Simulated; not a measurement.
Heat spreaders: bulk value against film value

Candidates compared on computed values. A high bulk conductivity rests on phonons with long mean free paths, and thin layers cut exactly those.

The reference row is Si. Boundaries 200 nm apart add a scattering rate |v|/L to each mode. Flux 1 GW/m² across the layer.

Levels of theory: bulk κ: r²SCAN, phonon Boltzmann equation with three-phonon and isotope scattering, 300 K, full solution, mean over directions; bulk κ by relaxation time, film κ, the median mean free path: r²SCAN, phonon Boltzmann equation with three-phonon and isotope scattering, 300 K, relaxation-time approximation.

Working rules: share kept = film value/bulk value, both by relaxation time; drop = flux × thickness/κ; relative value = κ_film/κ_film,ref.

```
crystal                       bulk κ (W/(m·K))  bulk κ, relaxation time (W/(m·K))  κ at 200 nm (W/(m·K))  median mean free path (nm)  measured κ near 300 K (W/(m·K))  share kept (%)  temperature drop (K)  film κ (relative)
----------------------------  ----------------  ---------------------------------  ---------------------  --------------------------  -------------------------------  --------------  --------------------  -----------------
cubic BN                                   780                                700                    290                         270                              760              41                  0.69                4.5
AlN (zinc blende)                          290                                260                    140                         150                                –              54                   1.4                2.2
LiCl (rock salt)                           4.4                                4.2                    3.8                          10                                –              90                    53              0.058
Ge (diamond type)                           57                                 54                     27                         160                               58              50                   7.4               0.42
Si (diamond type), reference               150                                150                     65                         220                                –              43                   3.1               1.00
```

Runs started from generated or typed cells of the structure named: cubic BN; Ge; Si. Of the phases: the Γ and L minima of Ge lie closer than these levels can tell, and the real crystal has its minimum at L. Over 15 meV/atom above the lowest phase of their formula at hand: cubic BN (60 meV/atom, r²SCAN), AlN (24 meV/atom, r²SCAN). Spin–orbit coupling is left out unless named.

For LiCl, step by step:

- share kept: 100 × 3.8/4.2 = 90 %
- temperature drop: 1 GW/m² × 200 nm/3.8 = 53 K
- relative film κ: 3.8/65 = 0.058

Arithmetic for Si:

- share kept: 100 × 65/150 = 43 %
- temperature drop: 1 GW/m² × 200 nm/65 = 3.1 K

In order of relative film κ, highest first: cubic BN (4.5 ± 0.81), AlN (2.2 ± 0.39), Si (1.00 ± 0.18), Ge (0.42 ± 0.075), LiCl (0.058 ± 0.011). The ± follows from allowances picked for this note (film κ 15 %, 10 % for the model), carried to first order and added in quadrature, each row's own inputs moving alone; ≈ joins neighbours closer than their two ± added in quadrature. On this figure 2 of 4 candidates do clearly better than the reference.

Bulk κ, computed minus measured: cubic BN +3 %, Ge −2 %.

Four-phonon, defect and interface scattering are left out, and supercells and meshes follow a common rule, not a convergence test for each crystal. The rows are a sample and no shortlist: familiar crystals first, some related and some not, whatever their agreement with measurement; tables with many equal figures were not kept. As a rule kept out of such tables: 4f compounds, open-shell compounds run without a Hubbard term, cells found unstable in the tests at hand, cells close to a higher symmetry, and runs set to a pressure or over 12 % in volume from the crystal's fullest run. A dash marks a value that is not given here.

A measured value of the kinds listed is shown where the reference table holds a checked lead value of that kind for the structure, not marked there as doubtful, approximate or recalled, whatever its agreement with ours; values from the Materials Project, the COD, web pages and sources after 2024 are not used, and direct gaps only where our runs find the gap direct. Sources of the measured entries: cubic BN κ (lattice; room temperature; 300 K), as given in Toher et al. 2017, arXiv:1611.05714. Ge κ (lattice; room temperature; 300 K), as given in arXiv:1611.05481. Differences from them hold thermal and zero-point effects unless the basis says static lattice.
